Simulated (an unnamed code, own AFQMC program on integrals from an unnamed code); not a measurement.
# SiN (quartet): AFQMC on the coupled-cluster ladder at distance Si1–N2 = 1.889 Å, 6-31G

How near does AFQMC come to the top of the ladder for SiN (quartet)?

The runs use the unnamed code, Gaussian basis, and an in-house AFQMC program on its integrals; all values are calculated; 6-31G, frozen cores.

Plan: Full CI; PBE (unrestricted); r2SCAN (unrestricted); PBE0 (unrestricted); B3LYP (unrestricted); CCSD(T) on ROHF; wB97M-V (unrestricted); B2PLYP (unrestricted); Full CI; Full CI (sextet); CCSDT(Q) on ROHF; CCSDTQ on ROHF; Phaseless AFQMC, CISD trial on ROHF; Phaseless AFQMC, single-determinant trial on ROHF; Phaseless AFQMC, CID trial on ROHF; CCSD(T) on UHF; Full CI; CCSDT(Q) on UHF; CCSDTQ on UHF; Phaseless AFQMC, CISD trial on UHF; Phaseless AFQMC, single-determinant trial on UHF; Phaseless AFQMC, CID trial on UHF; Phaseless AFQMC, first-order trial on UHF.

10 further runs of the same task are left out: 1 for a known fault of the program, 9 that didn't finish.

### 1 The geometry

The geometry derives from a PBE0/def2-TZVP stationary point (not a proven minimum). One bond is set to the value named and the two fragments are kept rigid.

2 atoms, charge 0, spin multiplicity 4.

Atoms are counted from 1 here; the program's logs count them from 0.

Bond lengths: Si1–N2 1.889 Å.

### 2 Full CI

File in.yaml:

```yaml
crystal:
  periodic: [false, false, false]
  atoms:
    - {symbol: Si, position_ang: [0.000000, 0.000000, 0.000000]}
    - {symbol: N, position_ang: [0.000000, 0.000000, 1.889128]}
basis:
  gaussian: {orbitals: 6-31G}
magnetization: {spin_polarized: false, initial_magnetization: 3}
correlation: {method: fci, electrons: outside_noble_gas}
```

Run with:

```bash
$ dft run in.yaml --threads 1 --pin off --events-out ev --progress --plain --max-ram 24576MiB --backend cuda --devices 0, --max-vram 18GiB
```

The program printed, cut to the lines that bear on the results:

```text
Functional definition: HF
  name "HF"
  cite "Fock, Z. Phys. 61, 126 (1930) doi:10.1007/BF01340294"
  parent pbe
[...]
459 factors; integrals over basis functions are off by at most 3.0e-8 eV
[...]
mean field -9338.54633579 eV, -343.1852479463 hartree, gradient 7.9e-6 eV, S^2 3.750000; 16 other end points of the search recorded, 0 dependent functions left out
[...]
determinant -9338.54633579 eV, -343.1852479463 hartree, with singles and doubles -9341.36707396 eV, -343.2889081620 hartree
determinant -9337.71792915 eV, -343.1548045637 hartree, with singles and doubles -9341.18195250 eV, -343.2821050737 hartree
determinant -9337.32084523 eV, -343.1402119987 hartree, with singles and doubles -9340.58997770 eV, -343.2603504012 hartree
determinant -9338.54633579 eV, -343.1852479463 hartree, with singles and doubles -9341.36875390 eV, -343.2889698985 hartree
determinant -9337.71792915 eV, -343.1548045637 hartree, with singles and doubles -9341.24091027 eV, -343.2842717320 hartree
6 core orbitals not correlated: weight in the atoms' cores, before any rotation towards them, 1.000 or more for the frozen orbitals, at most 0.000 for the correlated occupied ones
reference -9338.54633579 eV, -343.1852479463 hartree; 6, 3 occupied and 10, 13 virtual orbitals, 459 factors
state -9341.81397973 eV, -343.3053316461 hartree
Total energy: -9341.81397973 eV, -343.3053316461 hartree
```

Run time: 14 s. Hardware: 1 × NVIDIA H100 80GB HBM3 with 1 thread of AMD EPYC 7R13 (Zen 3), shared host; peak host memory 1.5 GiB.

From the report: 1,120,064 determinants, symmetry A1.

### 3 PBE (unrestricted)

File in.yaml:

```yaml
crystal:
  periodic: [false, false, false]
  atoms:
    - {symbol: Si, position_ang: [0.000000, 0.000000, 0.000000]}
    - {symbol: N, position_ang: [0.000000, 0.000000, 1.889128]}
basis:
  gaussian: {orbitals: 6-31G}
magnetization: {spin_polarized: true, initial_magnetization: 3}
hamiltonian: {xc: {name: PBE}}
output: {orbitals: {seedname: orbitals}}
```

Run with:

```bash
$ dft run in.yaml --threads 1 --pin off --events-out ev --progress --plain --max-ram 8192MiB --backend cpu
```

The program printed, cut to the lines that bear on the results:

```text
Functional definition: PBE
  name "PBE"
  cite "Perdew, Burke & Ernzerhof, Phys. Rev. Lett. 77, 3865 (1996) doi:10.1103/PhysRevLett.77.3865"
  parent pbe
[...]
272 factors; integrals over basis functions are off by at most 1.2e-4 eV
[...]
mean field -9354.40452173 eV, -343.7680255303 hartree, gradient 4.4e-6 eV, S^2 3.763929; 14 other end points of the search recorded, 0 dependent functions left out
reference -9354.40454791 eV, -343.7680264924 hartree; 12, 9 occupied and 10, 13 virtual orbitals, 272 factors
Total energy: -9354.40454791 eV, -343.7680264924 hartree
```

It took 2.2 s on 1 thread of AMD EPYC 7R13 (Zen 3), shared host; peak memory 1.5 GiB.

From the report: ⟨S²⟩ of the determinant 3.764 (pure quartet: 3.75).

### 4 r2SCAN (unrestricted)

Edit in.yaml of step 3 so:

```diff
@@ -8,3 +8,2 @@
 magnetization: {spin_polarized: true, initial_magnetization: 3}
-hamiltonian: {xc: {name: PBE}}
-output: {orbitals: {seedname: orbitals}}
+hamiltonian: {xc: {name: r2SCAN}}
```

Same command.

The program printed, cut to the lines that bear on the results:

```text
Functional definition: r2SCAN
  name "r2SCAN"
  cite "Furness, Kaplan, Ning, Perdew & Sun, J. Phys. Chem. Lett. 11, 8208 (2020) doi:10.1021/acs.jpclett.0c02405"
  cite "Furness, Kaplan, Ning, Perdew & Sun, J. Phys. Chem. Lett. 11, 9248 (2020) doi:10.1021/acs.jpclett.0c03077"
  parent r2scan
[...]
272 factors; integrals over basis functions are off by at most 1.2e-4 eV
[...]
mean field -9358.56932727 eV, -343.9210793110 hartree, gradient 4.0e-7 eV, S^2 3.760597; 11 other end points of the search recorded, 0 dependent functions left out
reference -9358.56933622 eV, -343.9210796398 hartree; 12, 9 occupied and 10, 13 virtual orbitals, 272 factors
Total energy: -9358.56933622 eV, -343.9210796398 hartree
```

Wall time 5.5 s (1 thread of AMD EPYC 7R13 (Zen 3), shared host); peak memory 1.5 GiB.

From the report: ⟨S²⟩ of the determinant 3.761 (pure quartet: 3.75).

### 5 PBE0 (unrestricted)

Edit in.yaml of step 4 so:

```diff
@@ -8,2 +8,3 @@
 magnetization: {spin_polarized: true, initial_magnetization: 3}
-hamiltonian: {xc: {name: r2SCAN}}
+hamiltonian: {xc: {name: PBE0}}
+output: {orbitals: {seedname: orbitals}}
```

The command is unchanged.

The program printed, cut to the lines that bear on the results:

```text
Functional definition: PBE0
  name "PBE0"
  cite "Adamo & Barone, J. Chem. Phys. 110, 6158 (1999) doi:10.1063/1.478522"
  cite "Perdew, Burke & Ernzerhof, Phys. Rev. Lett. 77, 3865 (1996) doi:10.1103/PhysRevLett.77.3865"
  parent pbe
[...]
272 factors; integrals over basis functions are off by at most 1.2e-4 eV
[...]
mean field -9355.18262497 eV, -343.7966202971 hartree, gradient 3.0e-6 eV, S^2 3.757289; 7 other end points of the search recorded, 0 dependent functions left out
reference -9355.18264437 eV, -343.7966210100 hartree; 12, 9 occupied and 10, 13 virtual orbitals, 272 factors
Total energy: -9355.18264437 eV, -343.7966210100 hartree
```

Wall time 1.5 s (1 thread of AMD EPYC 7R13 (Zen 3), shared host); peak memory 1.5 GiB.

From the report: ⟨S²⟩ of the determinant 3.757 (pure quartet: 3.75).

### 6 B3LYP (unrestricted)

Edit in.yaml of step 5 so:

```diff
@@ -8,3 +8,2 @@
 magnetization: {spin_polarized: true, initial_magnetization: 3}
-hamiltonian: {xc: {name: PBE0}}
-output: {orbitals: {seedname: orbitals}}
+hamiltonian: {xc: {name: B3LYP}}
```

The command is unchanged.

The program printed, cut to the lines that bear on the results:

```text
Functional definition: B3LYP
  name "B3LYP"
  cite "Stephens, Devlin, Chabalowski & Frisch, J. Phys. Chem. 98, 11623 (1994) doi:10.1021/j100096a001"
  cite "Becke, Phys. Rev. A 38, 3098 (1988) doi:10.1103/PhysRevA.38.3098"
  cite "Lee, Yang & Parr, Phys. Rev. B 37, 785 (1988) doi:10.1103/PhysRevB.37.785"
  cite "Vosko, Wilk & Nusair, Can. J. Phys. 58, 1200 (1980) doi:10.1139/p80-159"
[...]
272 factors; integrals over basis functions are off by at most 1.2e-4 eV
[...]
mean field -9360.73131924 eV, -344.0005310503 hartree, gradient 2.7e-6 eV, S^2 3.756196; 4 other end points of the search recorded, 0 dependent functions left out
reference -9360.73148775 eV, -344.0005372431 hartree; 12, 9 occupied and 10, 13 virtual orbitals, 272 factors
Total energy: -9360.73148775 eV, -344.0005372431 hartree
```

It took 1.1 s on 1 thread of AMD EPYC 7R13 (Zen 3), shared host; peak memory 1.5 GiB.

From the report: ⟨S²⟩ of the determinant 3.756 (pure quartet: 3.75).

### 7 CCSD(T) on ROHF

File in.yaml:

```yaml
crystal:
  periodic: [false, false, false]
  atoms:
    - {symbol: Si, position_ang: [0.000000, 0.000000, 0.000000]}
    - {symbol: N, position_ang: [0.000000, 0.000000, 1.889128]}
basis:
  gaussian: {orbitals: 6-31G}
magnetization: {spin_polarized: false, initial_magnetization: 3}
correlation: {method: ccsd_t, electrons: outside_noble_gas, hamiltonian_folder: ham}
```

Run with:

```bash
$ dft run in.yaml --threads 1 --pin off --events-out ev --progress --plain --max-ram 24576MiB --backend cuda --devices 0, --max-vram 18GiB
```

The program printed, cut to the lines that bear on the results:

```text
Functional definition: HF
  name "HF"
  cite "Fock, Z. Phys. 61, 126 (1930) doi:10.1007/BF01340294"
  parent pbe
[...]
272 factors; integrals over basis functions are off by at most 1.2e-4 eV
[...]
mean field -9338.54625197 eV, -343.1852448659 hartree, gradient 8.1e-6 eV, S^2 3.750000; 16 other end points of the search recorded, 0 dependent functions left out
[...]
determinant -9338.54625197 eV, -343.1852448659 hartree, with singles and doubles -9341.36708750 eV, -343.2889086595 hartree
[...]
reference -9337.71784271 eV, -343.1548013871 hartree; 6, 3 occupied and 10, 13 virtual orbitals, 272 factors
second order -2.59046540 eV of doubles, -0.04910231 eV of singles
cycle   1  -3.52304269 eV  change   -2.1e-7 eV  update   4.1e-6
perturbative correction -0.24548542 eV, -0.0090214228 hartree
WARN: the results are in doubt because among natural orbitals full CI differs from the method by -0.230 eV
Total energy: -9341.48637082 eV, -343.2932922409 hartree
In doubt: among natural orbitals full CI differs from the method by -0.230 eV
```

Wall time 12 s (1 × NVIDIA H100 80GB HBM3 with 1 thread of AMD EPYC 7R13 (Zen 3), shared host); peak host memory 1.5 GiB.

From the report: correlation -3.7685 eV; T1 0.076; largest double amplitude 0.22. Mind the lines of doubt at the end of the log.

This run also writes the integrals to the folder ham.

### 8 wB97M-V (unrestricted)

File in.yaml:

```yaml
crystal:
  periodic: [false, false, false]
  atoms:
    - {symbol: Si, position_ang: [0.000000, 0.000000, 0.000000]}
    - {symbol: N, position_ang: [0.000000, 0.000000, 1.889128]}
basis:
  gaussian: {orbitals: 6-31G}
magnetization: {spin_polarized: true, initial_magnetization: 3}
hamiltonian: {xc: {name: wB97M-V}}
output: {orbitals: {seedname: orbitals}}
```

Run with:

```bash
$ dft run in.yaml --threads 1 --pin off --events-out ev --progress --plain --max-ram 8192MiB --backend cpu
```

The program printed, cut to the lines that bear on the results:

```text
Functional definition: wB97M-V
  name "wB97M-V"
  cite "Mardirossian & Head-Gordon, J. Chem. Phys. 144, 214110 (2016) doi:10.1063/1.4952647"
  cite "Becke, J. Chem. Phys. 107, 8554 (1997) doi:10.1063/1.475007"
  cite "Vydrov & Van Voorhis, J. Chem. Phys. 133, 244103 (2010) doi:10.1063/1.3521275"
  # Of w^i u^j: cxij and so on, Table III.
[...]
  gx(w, u) = 1 - cx + cx01*u + cx10*w
[...]
272 factors; integrals over basis functions are off by at most 1.2e-4 eV
103 factors; integrals over basis functions are off by at most 3.5e-6 eV
[...]
mean field -9359.29163949 eV, -343.9476237956 hartree, gradient 2.0e-6 eV, S^2 3.755606; 5 other end points of the search recorded, 0 dependent functions left out
reference -9359.29166633 eV, -343.9476247818 hartree; 12, 9 occupied and 10, 13 virtual orbitals, 272 factors
Total energy: -9359.29166633 eV, -343.9476247818 hartree
```

Wall time 3.9 s (1 thread of AMD EPYC 7R13 (Zen 3), shared host); peak memory 1.5 GiB.

From the report: ⟨S²⟩ of the determinant 3.756 (pure quartet: 3.75).

### 9 B2PLYP (unrestricted)

Edit in.yaml of step 8 so:

```diff
@@ -8,3 +8,3 @@
 magnetization: {spin_polarized: true, initial_magnetization: 3}
-hamiltonian: {xc: {name: wB97M-V}}
-output: {orbitals: {seedname: orbitals}}
+hamiltonian: {xc: {name: B2PLYP}}
+correlation: {electrons: outside_noble_gas}
```

Same command.

The program printed, cut to the lines that bear on the results:

```text
Functional definition: B2PLYP
  name "B2PLYP"
  cite "Grimme, J. Chem. Phys. 124, 034108 (2006) doi:10.1063/1.2148954"
  cite "Becke, Phys. Rev. A 38, 3098 (1988) doi:10.1103/PhysRevA.38.3098"
  cite "Lee, Yang & Parr, Phys. Rev. B 37, 785 (1988) doi:10.1103/PhysRevB.37.785"
[...]
272 factors; integrals over basis functions are off by at most 1.2e-4 eV
[...]
mean field -9354.02938564 eV, -343.7542395333 hartree, gradient 1.4e-6 eV, S^2 3.761782; 7 other end points of the search recorded, 0 dependent functions left out
6 core orbitals not correlated: weight in the atoms' cores, before any rotation towards them, 1.000 or more for the frozen orbitals, at most 0.000 for the correlated occupied ones
reference -9354.02949058 eV, -343.7542433900 hartree; 6, 3 occupied and 10, 13 virtual orbitals, 272 factors
second order -2.82061088 eV of doubles, -0.00000000 eV of singles
Total energy: -9354.79105552 eV, -343.7822303852 hartree
```

It took 1.4 s on 1 thread of AMD EPYC 7R13 (Zen 3), shared host; peak memory 1.5 GiB.

From the report: ⟨S²⟩ of the determinant 3.762 (pure quartet: 3.75).

### 10 Full CI

File in.yaml:

```yaml
hamiltonian:
  integrals:
    folder: ../ham
correlation: {method: fci}
```

Run with:

```bash
$ dft run in.yaml --threads 1 --pin off --events-out ev --progress --plain --max-ram 24576MiB --backend cuda --devices 0, --max-vram 18GiB
```

The program printed:

```text
Functional definition: HF
  name "HF"
  cite "Fock, Z. Phys. 61, 126 (1930) doi:10.1007/BF01340294"
  parent pbe
  exchange = exact_x
  correlation = 0
reference -9337.71784271 eV, -343.1548013871 hartree; 6, 3 occupied and 10, 13 virtual orbitals, 272 factors
state -9341.81463198 eV, -343.3053556158 hartree
Total energy: -9341.81463198 eV, -343.3053556158 hartree
```

Wall time 11 s (1 × NVIDIA H100 80GB HBM3 with 1 thread of AMD EPYC 7R13 (Zen 3), shared host); peak host memory 1.5 GiB.

From the report: 1,120,064 determinants.

### 11 Full CI (sextet)

File in.yaml:

```yaml
crystal:
  periodic: [false, false, false]
  atoms:
    - {symbol: Si, position_ang: [0.000000, 0.000000, 0.000000]}
    - {symbol: N, position_ang: [0.000000, 0.000000, 1.889128]}
basis:
  gaussian: {orbitals: 6-31G}
magnetization: {spin_polarized: false, initial_magnetization: 5}
correlation: {method: fci, electrons: outside_noble_gas}
```

Same command.

The program printed, cut to the lines that bear on the results:

```text
Functional definition: HF
  name "HF"
  cite "Fock, Z. Phys. 61, 126 (1930) doi:10.1007/BF01340294"
  parent pbe
[...]
459 factors; integrals over basis functions are off by at most 3.0e-8 eV
[...]
mean field -9337.45044480 eV, -343.1449746953 hartree, gradient 3.6e-6 eV, S^2 8.750000; 2 other end points of the search recorded, 0 dependent functions left out
6 core orbitals not correlated: weight in the atoms' cores, before any rotation towards them, 1.000 or more for the frozen orbitals, at most 0.000 for the correlated occupied ones
reference -9337.45044480 eV, -343.1449746953 hartree; 7, 2 occupied and 9, 14 virtual orbitals, 459 factors
state -9339.89046679 eV, -343.2346438492 hartree
Total energy: -9339.89046679 eV, -343.2346438492 hartree
```

Run time: 9 s. Hardware: 1 × NVIDIA H100 80GB HBM3 with 1 thread of AMD EPYC 7R13 (Zen 3), shared host; peak host memory 1.5 GiB.

From the report: 344,256 determinants, symmetry A1.

### 12 CCSDT(Q) on ROHF

File in.yaml:

```yaml
crystal:
  periodic: [false, false, false]
  atoms:
    - {symbol: Si, position_ang: [0.000000, 0.000000, 0.000000]}
    - {symbol: N, position_ang: [0.000000, 0.000000, 1.889128]}
basis:
  gaussian: {orbitals: 6-31G}
magnetization: {spin_polarized: false, initial_magnetization: 3}
correlation: {method: ccsdt_q, electrons: outside_noble_gas}
```

Same command.

The program printed, cut to the lines that bear on the results:

```text
Functional definition: HF
  name "HF"
  cite "Fock, Z. Phys. 61, 126 (1930) doi:10.1007/BF01340294"
  parent pbe
[...]
459 factors; integrals over basis functions are off by at most 3.0e-8 eV
[...]
mean field -9338.54633579 eV, -343.1852479463 hartree, gradient 7.9e-6 eV, S^2 3.750000; 16 other end points of the search recorded, 0 dependent functions left out
[...]
determinant -9338.54633579 eV, -343.1852479463 hartree, with singles and doubles -9341.36717412 eV, -343.2889118430 hartree
[...]
reference -9337.71792915 eV, -343.1548045637 hartree; 6, 3 occupied and 10, 13 virtual orbitals, 459 factors
second order -2.59048109 eV of doubles, -0.04910165 eV of singles
cycle   1  -2.91462681 eV  change   -2.7e-1 eV  update   1.2e-1
[...]
cycle  40  -4.03554964 eV  change    9.3e-8 eV  update   1.5e-7
perturbative correction -0.09577816 eV, -0.0035197823 hartree
WARN: these amplitudes may be one of several solutions (largest doubles amplitude 0.79, level shift 0.00 eV)
Total energy: -9341.84925695 eV, -343.3066280600 hartree
```

Wall time 13 s (1 × NVIDIA H100 80GB HBM3 with 1 thread of AMD EPYC 7R13 (Zen 3), shared host); peak host memory 1.5 GiB.

From the report: correlation -4.1313 eV; T1 0.092; largest double amplitude 0.79. The report flags that the cluster equations may have other roots.

### 13 CCSDTQ on ROHF

Edit in.yaml of step 12 so:

```diff
@@ -8,2 +8,2 @@
 magnetization: {spin_polarized: false, initial_magnetization: 3}
-correlation: {method: ccsdt_q, electrons: outside_noble_gas}
+correlation: {method: ccsdtq, electrons: outside_noble_gas}
```

The command is unchanged.

The program printed, cut to the lines that bear on the results:

```text
Functional definition: HF
  name "HF"
  cite "Fock, Z. Phys. 61, 126 (1930) doi:10.1007/BF01340294"
  parent pbe
[...]
459 factors; integrals over basis functions are off by at most 3.0e-8 eV
[...]
mean field -9338.54633579 eV, -343.1852479463 hartree, gradient 7.9e-6 eV, S^2 3.750000; 16 other end points of the search recorded, 0 dependent functions left out
[...]
determinant -9338.54633579 eV, -343.1852479463 hartree, with singles and doubles -9341.36717412 eV, -343.2889118430 hartree
[...]
reference -9337.71792915 eV, -343.1548045637 hartree; 6, 3 occupied and 10, 13 virtual orbitals, 459 factors
second order -2.59048109 eV of doubles, -0.04910165 eV of singles
cycle   1  -2.91462813 eV  change   -2.7e-1 eV  update   1.2e-1
[...]
cycle  43  -4.09440545 eV  change   -9.7e-8 eV  update   1.7e-7
WARN: these amplitudes may be one of several solutions (largest doubles amplitude 0.85, level shift 0.00 eV)
Total energy: -9341.81233460 eV, -343.3052711888 hartree
```

It took 35 s on 1 × NVIDIA H100 80GB HBM3 with 1 thread of AMD EPYC 7R13 (Zen 3), shared host; peak host memory 1.5 GiB.

From the report: correlation -4.0944 eV; T1 0.094; largest double amplitude 0.85. The report flags that the cluster equations may have other roots.

### 14 Phaseless AFQMC, CISD trial on ROHF

It reads the integrals that the CCSD(T) run on this determinant wrote.

Run with:

```bash
$ afqmc ham --method phaseless --trial cisd --walkers 4000 --populations 20 --least-time 60 --time-step 0.005 --steps-per-block 50 --equilibration-blocks 28 --max-blocks 4000 --target-error 0.00018 --factor-cut 1e-05 --start spin_pure --seed 5512 --release-times 0.24,0.51,0.99,1.62,2.4 --release-step 0.03 --release-every 3 --taylor-order 6
```

The program printed:

```text
orbitals 16  electrons 6 3  factors 87 of 272
reference energy -343.15480139 Eh
CCSD correlation -0.12946951 Eh in 20 cycles, weight of the determinant in the CISD state 0.7611
energy of the start -343.284270 Eh
 block  time / (1/Eh)  mean weight  energy / Eh
     1     0.250  0.9999  -343.283570
     2     0.500  1.0000  -343.284240
     3     0.750  1.0001  -343.285338
     4     1.000  0.9999  -343.286231
     5     1.250  1.0000  -343.287205
     6     1.500  0.9999  -343.287577
     7     1.750  1.0000  -343.287806
     8     2.000  1.0000  -343.288634
     9     2.250  0.9998  -343.289140
    10     2.500  0.9999  -343.289246
    13     3.250  1.0001  -343.290873
    19     4.750  1.0001  -343.290049
    25     6.250  1.0001  -343.290074
    31     7.750  1.0000  -343.291151
    37     9.250  0.9999  -343.293519
    43    10.750  0.9999  -343.292450
    49    12.250  1.0002  -343.293091
    55    13.750  1.0002  -343.292319
    61    15.250  1.0002  -343.293507
    67    16.750  1.0000  -343.292220
    73    18.250  1.0000  -343.293509
    79    19.750  1.0002  -343.293093
    85    21.250  0.9999  -343.292784
    91    22.750  1.0003  -343.292857
    97    24.250  0.9995  -343.293092
   103    25.750  0.9999  -343.292501
   109    27.250  0.9997  -343.293798
   115    28.750  0.9999  -343.293579
   121    30.250  1.0000  -343.294302
   127    31.750  0.9999  -343.292778
   133    33.250  1.0003  -343.294052
   139    34.750  1.0001  -343.293702
   145    36.250  1.0002  -343.296165
   151    37.750  1.0000  -343.294233
   157    39.250  1.0001  -343.294393
   163    40.750  0.9997  -343.293333
   169    42.250  1.0001  -343.294562
   175    43.750  1.0000  -343.288940
   181    45.250  1.0001  -343.293813
   187    46.750  0.9999  -343.293160
   193    48.250  0.9998  -343.294966
   199    49.750  1.0001  -343.294006
   205    51.250  1.0001  -343.293522
   211    52.750  0.9996  -343.295790
   217    54.250  0.9999  -343.294842
   223    55.750  0.9997  -343.295016
   229    57.250  0.9999  -343.292496
   235    58.750  0.9999  -343.292683
   241    60.250  1.0000  -343.292141
   247    61.750  1.0000  -343.293876
   253    63.250  1.0002  -343.292883
error from the spread of 20 populations
released: time / (1/Eh)  energy / Eh  error  mean overlap
  0.24  -343.313898  0.020501  0.9995
  0.51  -343.294320  0.000147  0.9992
  0.99  -343.296913  0.002466  0.9995
  1.62  -343.295372  0.000138  1.0014
  2.40  -343.296000  0.000165  1.0010
energy -343.293483 +/- 0.000176 Eh
```

Hardware: 1 × NVIDIA H100 80GB HBM3 with 2 threads of AMD EPYC 7R13 (Zen 3), shared host.

Energy -9341.4916 ± 0.0048 eV. Caveats: constraint bias not in the error; large difference.

[end of part 1 of 3]
